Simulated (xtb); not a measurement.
**NH (imidogen): GFN2-xTB**

We compute energy and forces of NH (imidogen). 

The calculation is run with xtb 6.7.1 later snapshot.

1 further run of the same task is left out (set aside as unsound or not needed).

**What is known from experiment.**

Q: What is the bond length?
A: The isotope-independent Born–Oppenheimer equilibrium distance is 103.606721 ± 0.000013 pm, derived from a Dunham analysis of rotational and ro-vibrational data for NH, ¹⁵NH, ND and ¹⁵ND [1].

Q: What are the rotational constants of ¹⁵ND?
A: Millimetre and submillimetre-wave spectroscopy of a discharge in ¹⁵N₂, D₂ and argon, in a cell cooled by liquid nitrogen, gives B₀ = 261083.4809 ± 0.0096 MHz and B₁ = 253597.797 ± 0.024 MHz, with 1σ statistical errors [1]. Zero-point motion places B₀ about 1.4 % below the equilibrium constant, as half the step from B₀ to B₁ shows.

Q: How large is the spin-spin splitting?
A: For ¹⁵ND in v = 0, the same spectra give the electron spin-spin parameter λ₀ = 27544.852 ± 0.022 MHz [1]; the zero-field splitting D is 2λ.

Q: What are the hyperfine constants?
A: In v = 0 of ¹⁵ND, the Fermi contact constants b_F are −26.519 ± 0.020 MHz for ¹⁵N and −10.062 ± 0.021 MHz for D, and the dipolar constants c are 95.154 ± 0.056 MHz and 14.236 ± 0.078 MHz [1]. The deuterium quadrupole coupling eQq is 0.271 ± 0.093 MHz [1], so its 1σ error is about a third of the value.

Q: Where does NH emit?
A: A peak at 336.0 nm in the optical emission of an Ar/H₂/N₂ hollow cathode discharge is attributed, with reference to earlier work, to the A ³Π–X ³Σ⁻ band [2]. It is the position of an emission band, not a vertical excitation energy.

Sources

[1] "The rotational spectrum of $^{15}$ND. Isotopic-independent Dunham-type analysis of the imidogen radical" (2018, arXiv:1811.02370)
[2] "Generation of Ammonia in a Pulsed Hollow Cathode Discharge Operated in an Ar/H2/N2 Gas Mixture Detected by Fourier Transform Infrared" (2024, doi:10.1021/acssuschemeng.4c08054)

The runs below aren't set against these values.

## 1. The system as given

NH: 2 atoms, total charge 0, spin state triplet. As SMILES, `[NH]`. The bond length is the measured one.

Bond lengths: N1–H2 1.036 Å.

## 2. Energy and gradient at GFN2-xTB

The input, struc.xyz:

```xyz
2

N      0.00000000     0.00000000     0.00000000
H      0.00000000     0.00000000     1.03621000
```

On the command line:

```console
xtb -u 2 --grad --gfn2 -P 1 -- struc.xyz | tee xtb.out
```

What it wrote:

```text
* xtb version 6.7.1
[...]
          :  # basis functions                   5          :
[...]
          :  # electrons                         6          :
[...]
          :  Hamiltonian                  GFN2-xTB          :
[...]
          :  net charge                          0          :
          :  unpaired electrons                  2          :
[...]
   *** convergence criteria satisfied after 7 iterations ***
[...]
         ::                     SUMMARY                     ::
         :::::::::::::::::::::::::::::::::::::::::::::::::::::
         :: total energy              -3.201642864220 Eh    ::
         :: gradient norm              0.012275412041 Eh/a0 ::
         :: HOMO-LUMO gap             14.006729004033 eV    ::
         ::.................................................::
         :: SCC energy                -3.216586128357 Eh    ::
         :: -> isotropic ES            0.003775527465 Eh    ::
         :: -> anisotropic ES         -0.002838085710 Eh    ::
         :: -> anisotropic XC          0.015390164776 Eh    ::
         :: -> dispersion             -0.000080262874 Eh    ::
         :: repulsion energy           0.014943264137 Eh    ::
         :: add. restraining           0.000000000000 Eh    ::
         :: total charge              -0.000000000003 e     ::
         :::::::::::::::::::::::::::::::::::::::::::::::::::::
[...]
         4        1.0000           -0.4475270             -12.1778 (HOMO)
         5                          0.0672108               1.8289 (LUMO)
[...]
     #   Z          covCN         q      C6AA      α(0)
     1   7          0.858    -0.180    25.189     7.287
     2   1          0.858     0.180     1.215     1.727
[...]
     #   Z sym  total        # sym  WBO       # sym  WBO       # sym  WBO
 ---------------------------------------------------------------------------
     1   7      0.968 --     2      0.968
     2   1      0.968 --     1      0.968
 ---------------------------------------------------------------------------
[...]
molecular dipole:
                 x           y           z       tot (Debye)
 q only:        0.000       0.000       0.352
   full:       -0.000       0.000       0.670       1.703
molecular quadrupole (traceless):
[...]
          | TOTAL ENERGY               -3.201642864220 Eh   |
          | GRADIENT NORM               0.012275412041 Eh/α |
          | HOMO-LUMO GAP              14.006729004033 eV   |
           -------------------------------------------------
[...]
```

Standard error:

```text
normal termination of xtb
```

Wall time 0.022 s (1 thread of Arm Neoverse V1, shared host).

## 3. What came out

At GFN2-xTB:

| quantity | value |
| --- | --- |
| total energy | -3.20164 Eh |
| dipole moment | 1.70 D |
| HOMO energy (partly filled) | -12.18 eV |
| LUMO energy | 1.83 eV |
| dispersion energy | -0.21 kJ/mol |
| largest force on an atom | 0.446 eV/Å |
| mean polarisability (D4 model) | 9.0 bohr³ |

In words: The largest force is 0.45 eV/Å: the shape isn't a stationary point for this species at this level.
